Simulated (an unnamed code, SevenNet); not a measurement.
## How well does each level of theory give the elastic constant C33 of 1T (CdI2-type) TiS2?

Reference value: 54.6 ± 5 GPa (measured, temperature not stated, no zero-point or thermal correction; as tabulated in Björkman et al. (2012), arXiv:1206.3542).

Put these levels in order of the elastic constant C33 that they give for 1T (CdI2-type) TiS2, smallest first: LDA (unnamed code), PBEsol (unnamed code), SevenNet-0 (SevenNet), SevenNet-l3i5 (SevenNet).

SevenNet-l3i5 (2.9 GPa), SevenNet-0 (5.4 GPa), PBEsol (29.8 GPa), LDA (60.6 GPa)

Unless a cell is named, each level is at its own relaxed cell (SevenNet-0 22.93, SevenNet-l3i5 21.89, LDA 17.27, PBEsol 18.28 Å³/atom).

Differences against the reference: SevenNet-0 -90 %, SevenNet-l3i5 -95 %, LDA +11.0 %, PBEsol -45 %.

The measured value isn't corrected to a static lattice, so vibrations enter the comparison. A static lattice is as a rule stiffer than a warm one, by over a tenth in soft solids.  PBEsol, LDA: the cell comes from a level without a dispersion term, which matters for the spacing of layers, chains or molecules. Each level is taken at its own relaxed cell. The unnamed code's density-functional and Hartree–Fock values are scalar-relativistic unless marked +SOC, with PAW data made under PBE.

Machine-learned potentials (SevenNet-0, SevenNet-l3i5) are trained on DFT data, which may include these solids.

Differences are worked out from the printed values.
